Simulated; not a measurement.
# PH₂O (doublet): PBE, revPBE, r2SCAN, PBE0, B3LYP over vertical spin and charge gaps and displaced geometries, cc-pVDZ, part 2 of 3

Gaussian basis; cc-pVDZ, all electrons in the functionals.

### Step 13. r2SCAN, charge 1, triplet

File in.yaml:

```yaml
crystal:
  periodic: [false, false, false]
  atoms:
    - {symbol: O, position_ang: [0.000000, 0.000000, 1.033778]}
    - {symbol: P, position_ang: [0.000000, 0.000000, -0.454425]}
    - {symbol: H, position_ang: [0.000000, -1.166853, -1.222577]}
    - {symbol: H, position_ang: [0.000000, 1.166853, -1.222577]}
basis:
  gaussian: {orbitals: cc-pVDZ}
total_charge: 1
magnetization: {spin_polarized: true, initial_magnetization: 2}
hamiltonian: {xc: {name: r2SCAN}}
output: {forces: true}
```

The run is started by

```bash
> dft run in.yaml --threads 1 --pin off --events-out ev --progress --plain --max-ram 2393MiB
```

Standard output:

```text
Functional definition: r2SCAN
  name "r2SCAN"
  cite "Furness, Kaplan, Ning, Perdew & Sun, J. Phys. Chem. Lett. 11, 8208 (2020) doi:10.1021/acs.jpclett.0c02405"
  cite "Furness, Kaplan, Ning, Perdew & Sun, J. Phys. Chem. Lett. 11, 9248 (2020) doi:10.1021/acs.jpclett.0c03077"
  parent r2scan
  parameter k0 = 0.174
  parameter k1 = 0.065
  parameter a1 = 4.9479
  exchange = r2scan_x(k0 = k0, k1 = k1, a1 = a1)
  correlation = r2scan_c
513 factors; their error is unknown
mean field evaluation 1: about -11332.5407 eV, gradient 6.8e1 eV
mean field evaluation 2: about -11127.7280 eV, gradient 1.5e2 eV
mean field evaluation 4: about -11352.3027 eV, gradient 1.4e1 eV
mean field evaluation 8: about -11353.4744 eV, gradient 1.7e-1 eV
mean field evaluation 16: about -11353.4510 eV, gradient 2.5e-5 eV
mean field -11353.45097566 eV, -417.2316277100 hartree, gradient 2.6e-5 eV, S^2 2.009025; 1 other end points of the search recorded, 0 dependent functions left out
the calculation of the forces begins
reference -11353.45098218 eV, -417.2316279496 hartree; 13, 11 occupied and 29, 31 virtual orbitals, 513 factors
Total energy: -11353.45098218 eV, -417.2316279496 hartree
Atom 0 at     0.000000     0.000000     1.033778 Å, force    -0.000000     0.000000     6.443501 eV/Å
Atom 1 at     0.000000     0.000000    -0.454425 Å, force    -0.000000    -0.000000    -6.822204 eV/Å
Atom 2 at     0.000000    -1.166853    -1.222577 Å, force     0.000000    -0.779580     0.189351 eV/Å
Atom 3 at     0.000000     1.166853    -1.222577 Å, force     0.000000     0.779580     0.189351 eV/Å
Dipole moment:     0.000000    -0.000000    -0.661186 e Å
```

Wall time 4.3 s (1 thread of Intel Xeon at 2.50GHz, shared host).

From the report: ⟨S²⟩ of the determinant 2.009 (pure triplet: 2.00).

From charge 0, doublet: +11.178 eV.

### Step 14. r2SCAN, displaced geometry v1

File in.yaml:

```yaml
crystal:
  periodic: [false, false, false]
  atoms:
    - {symbol: O, position_ang: [0.000702, 0.009722, 1.042429]}
    - {symbol: P, position_ang: [-0.000131, -0.006420, -0.456927]}
    - {symbol: H, position_ang: [0.047833, -1.113963, -1.267693]}
    - {symbol: H, position_ang: [-0.054944, 1.156929, -1.237890]}
basis:
  gaussian: {orbitals: cc-pVDZ}
magnetization: {spin_polarized: true, initial_magnetization: 1}
hamiltonian: {xc: {name: r2SCAN}}
output: {forces: true}
```

Launched as before.

Standard output:

```text
Functional definition: r2SCAN
  name "r2SCAN"
  cite "Furness, Kaplan, Ning, Perdew & Sun, J. Phys. Chem. Lett. 11, 8208 (2020) doi:10.1021/acs.jpclett.0c02405"
  cite "Furness, Kaplan, Ning, Perdew & Sun, J. Phys. Chem. Lett. 11, 9248 (2020) doi:10.1021/acs.jpclett.0c03077"
  parent r2scan
  parameter k0 = 0.174
  parameter k1 = 0.065
  parameter a1 = 4.9479
  exchange = r2scan_x(k0 = k0, k1 = k1, a1 = a1)
  correlation = r2scan_c
513 factors; their error is unknown
mean field evaluation 1: about -11359.4657 eV, gradient 3.7e1 eV
mean field evaluation 2: about -11283.6151 eV, gradient 1.2e2 eV
mean field evaluation 4: about -11364.5799 eV, gradient 3.7e0 eV
mean field evaluation 8: about -11364.6355 eV, gradient 6.6e-2 eV
mean field evaluation 16: about -11364.6355 eV, gradient 2.0e-5 eV
mean field -11364.63552980 eV, -417.6426524937 hartree, gradient 2.0e-5 eV, S^2 0.756818; 0 other end points of the search recorded, 0 dependent functions left out
the calculation of the forces begins
reference -11364.63553643 eV, -417.6426527371 hartree; 13, 12 occupied and 29, 30 virtual orbitals, 513 factors
Total energy: -11364.63553643 eV, -417.6426527371 hartree
Atom 0 at     0.000702     0.009722     1.042429 Å, force     0.003267    -0.114430     1.827957 eV/Å
Atom 1 at    -0.000131    -0.006420    -0.456927 Å, force    -0.024987     0.784217    -1.304005 eV/Å
Atom 2 at     0.047833    -1.113963    -1.267693 Å, force     0.035653    -0.897675    -0.421989 eV/Å
Atom 3 at    -0.054944     1.156929    -1.237890 Å, force    -0.013932     0.227888    -0.101962 eV/Å
Dipole moment:    -0.000610    -0.014191    -0.647156 e Å
```

It took 3.8 s on 1 thread of Intel Xeon at 2.50GHz, shared host.

From the report: ⟨S²⟩ of the determinant 0.757 (pure doublet: 0.75).

From charge 0, doublet: -0.006 eV.

### Step 15. r2SCAN, displaced geometry v2

File in.yaml:

```yaml
crystal:
  periodic: [false, false, false]
  atoms:
    - {symbol: O, position_ang: [0.106165, -0.003168, 1.025932]}
    - {symbol: P, position_ang: [-0.058709, 0.005206, -0.450677]}
    - {symbol: H, position_ang: [0.017911, -1.194071, -1.227009]}
    - {symbol: H, position_ang: [0.101020, 1.084366, -1.208795]}
basis:
  gaussian: {orbitals: cc-pVDZ}
magnetization: {spin_polarized: true, initial_magnetization: 1}
hamiltonian: {xc: {name: r2SCAN}}
```

Same command.

Standard output (excerpt; [...] marks lines left out):

```text
Functional definition: r2SCAN
  name "r2SCAN"
  cite "Furness, Kaplan, Ning, Perdew & Sun, J. Phys. Chem. Lett. 11, 8208 (2020) doi:10.1021/acs.jpclett.0c02405"
  cite "Furness, Kaplan, Ning, Perdew & Sun, J. Phys. Chem. Lett. 11, 9248 (2020) doi:10.1021/acs.jpclett.0c03077"
  parent r2scan
[...]
513 factors; their error is unknown
[...]
mean field -11364.63542884 eV, -417.6426487833 hartree, gradient 3.2e-5 eV, S^2 0.756081; 0 other end points of the search recorded, 0 dependent functions left out
reference -11364.63543545 eV, -417.6426490261 hartree; 13, 12 occupied and 29, 30 virtual orbitals, 513 factors
Total energy: -11364.63543545 eV, -417.6426490261 hartree
```

Run time: 3.9 s. Hardware: 1 thread of Intel Xeon at 2.50GHz, shared host.

From the report: ⟨S²⟩ of the determinant 0.756 (pure doublet: 0.75).

From charge 0, doublet: -0.006 eV.

### Step 16. PBE0, charge 0, doublet

File in.yaml:

```yaml
crystal:
  periodic: [false, false, false]
  atoms:
    - {symbol: O, position_ang: [0.000000, 0.000000, 1.033778]}
    - {symbol: P, position_ang: [0.000000, 0.000000, -0.454425]}
    - {symbol: H, position_ang: [0.000000, -1.166853, -1.222577]}
    - {symbol: H, position_ang: [0.000000, 1.166853, -1.222577]}
basis:
  gaussian: {orbitals: cc-pVDZ}
magnetization: {spin_polarized: true, initial_magnetization: 1}
hamiltonian: {xc: {name: PBE0}}
output: {forces: true, orbitals: {seedname: orbitals}}
```

The command is unchanged.

Standard output:

```text
Functional definition: PBE0
  name "PBE0"
  cite "Adamo & Barone, J. Chem. Phys. 110, 6158 (1999) doi:10.1063/1.478522"
  cite "Perdew, Burke & Ernzerhof, Phys. Rev. Lett. 77, 3865 (1996) doi:10.1103/PhysRevLett.77.3865"
  parent pbe
  parameter a = 0.25
  parameter kappa = 0.804
  parameter beta = 0.06672455060314922
  exchange = (1 - a)*pbe_x(kappa = kappa, mu = beta*pi^2/3) + a*exact_x
  correlation = pbe_c(beta = beta)
404 factors; integrals over basis functions are off by at most 1.3e-3 eV
mean field evaluation 1: about -11355.8051 eV, gradient 3.5e1 eV
mean field evaluation 2: about -11330.9672 eV, gradient 8.3e1 eV
mean field evaluation 4: about -11360.3967 eV, gradient 1.7e0 eV
mean field evaluation 8: about -11360.5258 eV, gradient 1.6e-1 eV
mean field evaluation 16: about -11360.5260 eV, gradient 1.5e-4 eV
mean field -11360.52601244 eV, -417.4916305161 hartree, gradient 2.1e-5 eV, S^2 0.755668; 0 other end points of the search recorded, 0 dependent functions left out
the calculation of the forces begins
reference -11360.52602824 eV, -417.4916310968 hartree; 13, 12 occupied and 29, 30 virtual orbitals, 404 factors
Total energy: -11360.52602824 eV, -417.4916310968 hartree
Atom 0 at     0.000000     0.000000     1.033778 Å, force    -0.000000    -0.000000     2.285935 eV/Å
Atom 1 at     0.000000     0.000000    -0.454425 Å, force    -0.000000     0.000000    -1.853692 eV/Å
Atom 2 at     0.000000    -1.166853    -1.222577 Å, force     0.000000    -0.231812    -0.216122 eV/Å
Atom 3 at     0.000000     1.166853    -1.222577 Å, force     0.000000     0.231812    -0.216122 eV/Å
Dipole moment:     0.000000    -0.000000    -0.665289 e Å
```

Wall time 3 s (1 thread of Intel Xeon at 2.50GHz, shared host).

From the report: ⟨S²⟩ of the determinant 0.756 (pure doublet: 0.75).

### Step 17. PBE0, charge 0, quartet

in.yaml: that of step 16 with these lines changed.

```diff
@@ -9,4 +9,4 @@
   gaussian: {orbitals: cc-pVDZ}
-magnetization: {spin_polarized: true, initial_magnetization: 1}
+magnetization: {spin_polarized: true, initial_magnetization: 3}
 hamiltonian: {xc: {name: PBE0}}
-output: {forces: true, orbitals: {seedname: orbitals}}
+output: {orbitals: {seedname: orbitals}}
```

Same command.

Standard output (excerpt; [...] marks lines left out):

```text
Functional definition: PBE0
  name "PBE0"
  cite "Adamo & Barone, J. Chem. Phys. 110, 6158 (1999) doi:10.1063/1.478522"
  cite "Perdew, Burke & Ernzerhof, Phys. Rev. Lett. 77, 3865 (1996) doi:10.1103/PhysRevLett.77.3865"
  parent pbe
[...]
405 factors; integrals over basis functions are off by at most 1.3e-3 eV
[...]
mean field -11354.95403010 eV, -417.2868639420 hartree, gradient 2.8e-5 eV, S^2 3.761571; 1 other end points of the search recorded, 0 dependent functions left out
reference -11354.95405176 eV, -417.2868647378 hartree; 14, 11 occupied and 28, 31 virtual orbitals, 405 factors
Total energy: -11354.95405176 eV, -417.2868647378 hartree
```

Wall time 3.4 s (1 thread of Intel Xeon at 2.50GHz, shared host).

From the report: ⟨S²⟩ of the determinant 3.762 (pure quartet: 3.75).

From charge 0, doublet: +5.572 eV.

### Step 18. PBE0, charge 1, singlet

in.yaml: that of step 17 with these lines changed.

```diff
@@ -9,4 +9,5 @@
   gaussian: {orbitals: cc-pVDZ}
-magnetization: {spin_polarized: true, initial_magnetization: 3}
+total_charge: 1
+magnetization: {spin_polarized: true, initial_magnetization: 0}
 hamiltonian: {xc: {name: PBE0}}
-output: {orbitals: {seedname: orbitals}}
+output: {forces: true, orbitals: {seedname: orbitals}}
```

The command is unchanged.

Standard output (excerpt; [...] marks lines left out):

```text
Functional definition: PBE0
  name "PBE0"
  cite "Adamo & Barone, J. Chem. Phys. 110, 6158 (1999) doi:10.1063/1.478522"
  cite "Perdew, Burke & Ernzerhof, Phys. Rev. Lett. 77, 3865 (1996) doi:10.1103/PhysRevLett.77.3865"
  parent pbe
[...]
404 factors; integrals over basis functions are off by at most 1.3e-3 eV
[...]
Total energy: -11352.13066688 eV, -417.1831072574 hartree
Atom 0 at     0.000000     0.000000     1.033778 Å, force    -0.000000    -0.000000    -1.149511 eV/Å
Atom 1 at     0.000000     0.000000    -0.454425 Å, force    -0.000000    -0.000000     1.594694 eV/Å
Atom 2 at     0.000000    -1.166853    -1.222577 Å, force     0.000000    -0.641703    -0.222592 eV/Å
Atom 3 at     0.000000     1.166853    -1.222577 Å, force     0.000000     0.641703    -0.222592 eV/Å
Dipole moment:     0.000000    -0.000000    -0.974793 e Å
```

Wall time 3.6 s (1 thread of Intel Xeon at 2.50GHz, shared host).

From the report: ⟨S²⟩ of the determinant 0.000 (pure singlet: 0.00).

From charge 0, doublet: +8.395 eV.

### Step 19. PBE0, charge 1, triplet

in.yaml: that of step 18 with these lines changed.

```diff
@@ -10,3 +10,3 @@
 total_charge: 1
-magnetization: {spin_polarized: true, initial_magnetization: 0}
+magnetization: {spin_polarized: true, initial_magnetization: 2}
 hamiltonian: {xc: {name: PBE0}}
```

The command is unchanged.

Standard output:

```text
Functional definition: PBE0
  name "PBE0"
  cite "Adamo & Barone, J. Chem. Phys. 110, 6158 (1999) doi:10.1063/1.478522"
  cite "Perdew, Burke & Ernzerhof, Phys. Rev. Lett. 77, 3865 (1996) doi:10.1103/PhysRevLett.77.3865"
  parent pbe
  parameter a = 0.25
  parameter kappa = 0.804
  parameter beta = 0.06672455060314922
  exchange = (1 - a)*pbe_x(kappa = kappa, mu = beta*pi^2/3) + a*exact_x
  correlation = pbe_c(beta = beta)
404 factors; integrals over basis functions are off by at most 1.3e-3 eV
mean field evaluation 1: about -11330.6129 eV, gradient 6.4e1 eV
mean field evaluation 2: about -11171.3826 eV, gradient 1.5e2 eV
mean field evaluation 4: about -11348.6687 eV, gradient 1.0e1 eV
mean field evaluation 8: about -11349.3619 eV, gradient 6.7e-1 eV
mean field evaluation 16: about -11349.3654 eV, gradient 1.9e-4 eV
mean field -11349.36535190 eV, -417.0814838062 hartree, gradient 3.0e-6 eV, S^2 2.006768; 1 other end points of the search recorded, 0 dependent functions left out
the calculation of the forces begins
reference -11349.36536867 eV, -417.0814844223 hartree; 13, 11 occupied and 29, 31 virtual orbitals, 404 factors
Total energy: -11349.36536867 eV, -417.0814844223 hartree
Atom 0 at     0.000000     0.000000     1.033778 Å, force    -0.000000     0.000000     6.534002 eV/Å
Atom 1 at     0.000000     0.000000    -0.454425 Å, force    -0.000000    -0.000000    -7.043612 eV/Å
Atom 2 at     0.000000    -1.166853    -1.222577 Å, force     0.000000    -0.772838     0.254805 eV/Å
Atom 3 at     0.000000     1.166853    -1.222577 Å, force    -0.000000     0.772838     0.254805 eV/Å
Dipole moment:     0.000000    -0.000000    -0.651928 e Å
```

Wall time 3.2 s (1 thread of Intel Xeon at 2.50GHz, shared host).

From the report: ⟨S²⟩ of the determinant 2.007 (pure triplet: 2.00).

From charge 0, doublet: +11.161 eV.

### Step 20. PBE0, displaced geometry v1

File in.yaml:

```yaml
crystal:
  periodic: [false, false, false]
  atoms:
    - {symbol: O, position_ang: [0.000702, 0.009722, 1.042429]}
    - {symbol: P, position_ang: [-0.000131, -0.006420, -0.456927]}
    - {symbol: H, position_ang: [0.047833, -1.113963, -1.267693]}
    - {symbol: H, position_ang: [-0.054944, 1.156929, -1.237890]}
basis:
  gaussian: {orbitals: cc-pVDZ}
magnetization: {spin_polarized: true, initial_magnetization: 1}
hamiltonian: {xc: {name: PBE0}}
output: {forces: true, orbitals: {seedname: orbitals}}
```

Same command.

Standard output:

```text
Functional definition: PBE0
  name "PBE0"
  cite "Adamo & Barone, J. Chem. Phys. 110, 6158 (1999) doi:10.1063/1.478522"
  cite "Perdew, Burke & Ernzerhof, Phys. Rev. Lett. 77, 3865 (1996) doi:10.1103/PhysRevLett.77.3865"
  parent pbe
  parameter a = 0.25
  parameter kappa = 0.804
  parameter beta = 0.06672455060314922
  exchange = (1 - a)*pbe_x(kappa = kappa, mu = beta*pi^2/3) + a*exact_x
  correlation = pbe_c(beta = beta)
404 factors; integrals over basis functions are off by at most 1.3e-3 eV
mean field evaluation 1: about -11355.8885 eV, gradient 3.4e1 eV
mean field evaluation 2: about -11330.6071 eV, gradient 8.4e1 eV
mean field evaluation 4: about -11360.3983 eV, gradient 1.7e0 eV
mean field evaluation 8: about -11360.5271 eV, gradient 1.7e-1 eV
mean field evaluation 16: about -11360.5274 eV, gradient 2.5e-4 eV
mean field -11360.52735690 eV, -417.4916799239 hartree, gradient 1.3e-5 eV, S^2 0.755596; 0 other end points of the search recorded, 0 dependent functions left out
the calculation of the forces begins
reference -11360.52737270 eV, -417.4916805047 hartree; 13, 12 occupied and 29, 30 virtual orbitals, 404 factors
Total energy: -11360.52737270 eV, -417.4916805047 hartree
Atom 0 at     0.000702     0.009722     1.042429 Å, force     0.002798    -0.117963     1.544827 eV/Å
Atom 1 at    -0.000131    -0.006420    -0.456927 Å, force    -0.024618     0.797701    -1.122064 eV/Å
Atom 2 at     0.047833    -1.113963    -1.267693 Å, force     0.034938    -0.886106    -0.373102 eV/Å
Atom 3 at    -0.054944     1.156929    -1.237890 Å, force    -0.013118     0.206368    -0.049661 eV/Å
Dipole moment:    -0.000672    -0.014173    -0.663758 e Å
```

It took 3 s on 1 thread of Intel Xeon at 2.50GHz, shared host.

From the report: ⟨S²⟩ of the determinant 0.756 (pure doublet: 0.75).

From charge 0, doublet: -0.001 eV.

[end of part 2 of 3]
